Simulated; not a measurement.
Results of PBE (plane waves, PAW) for cubic perovskite BaSnO3.

Run with plane-wave cutoff 520 eV, 8×8×8 k mesh, Fermi–Dirac smearing 0.01 eV, scalar-relativistic PAW data made under PBE.

The cell is scaled about its equilibrium volume:

```csv
V (Å³/atom),P (GPa),smallest gap on the k mesh (eV)
13.691,9.67,1.242
13.983,6.06,0.975
14.274,2.85,0.721
14.565,0.00,0.480
14.856,-2.53,0.251
15.148,-4.73,0.035
15.439,-6.66,0.000
```

Measured, for comparison: band gap 2.95 eV (temperature not stated, not corrected to a static lattice, indirect, from the absorption edge of a single crystal; as tabulated in Kim et al. (2012), arXiv:1207.0764).

Note: the relaxation could not lower the start's symmetry, so the cell can be a saddle point above a distorted one.

Spin–orbit coupling is not included.
